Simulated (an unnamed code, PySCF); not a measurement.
Enthalpy of formation at 298 K by atomisation: 6 cases among organics with nitrogen, in kcal/mol. Each molecule is optimised on its own at B3LYP-D3(BJ)/def2-TZVP (unnamed code), one conformer each, not searched for the lowest. Frequencies are from the unnamed code or PySCF. Valence correlation only, unless marked. UHF or UKS for open shells. No spin-orbit coupling. Non-relativistic. Rows marked 298 K are enthalpies with B3LYP-D3(BJ) harmonic zero-point and thermal terms. Enthalpies of formation rest on the atoms' values in the G2/97 table (older ones for B and Si), with no core term in the frozen-core levels. Unstable Hartree-Fock reference: Cc1cccc(C)n1, c1cncnc1. Measured values: Active Thermochemical Tables 1.112 (ions: stationary electron), as tabulated in the package chemicals; CRC Handbook, as tabulated in the package chemicals; G2/97 table in ASE (Curtiss et al.); they hold spin-orbit effects, and any other conformers, which all levels lack, and core correlation, which the frozen-core levels lack.

The cases are all of a share (6 cases) of this class's members that had been run, up to Cl and in the lowest spin state found, with a value in the tables named; none was left out for the size of its error. G2/97, CRC and CCCBDB values are older and unchecked. Left out: elements, atoms, ions and triplets as subjects, saddle points, species that the lists mark as multireference, runs with a caution of the program, species without sound frequencies, values on which two tables part by over 2 kcal/mol and one that later work revised.

```csv
species (SMILES),measured
C=N (CH3N),21.2 (ATcT 1.112)
"Cc1cccc(C)n1 [2,6-dimethylpyridine]",13.9 (CRC Handbook)
[C-]#[N+]CC,33.9 (CRC Handbook)
CCNCC,-17.3 (CRC Handbook)
C1CN1,30.2 (G2/97 table)
c1cncnc1 [pyrimidine],46.8 (CRC Handbook)
```

How does PBE/def2-TZVPD (unnamed code) fare on this set: sign, size and spread of its errors?

PBE lies above in 0 of 6 cases and within 1 kcal/mol in 0; its mean signed error is -29.25, the median -19.40, the mean absolute error 29.25, and the range -53.4 to -12.1 kcal/mol.
```tsv
species (SMILES)	error of PBE/def2-TZVPD (unnamed code)
C=N (CH3N)	-12.1
Cc1cccc(C)n1 [2,6-dimethylpyridine]	-53.4
[C-]#[N+]CC	-20.0
CCNCC	-17.9
C1CN1	-18.8
c1cncnc1 [pyrimidine]	-53.3
```
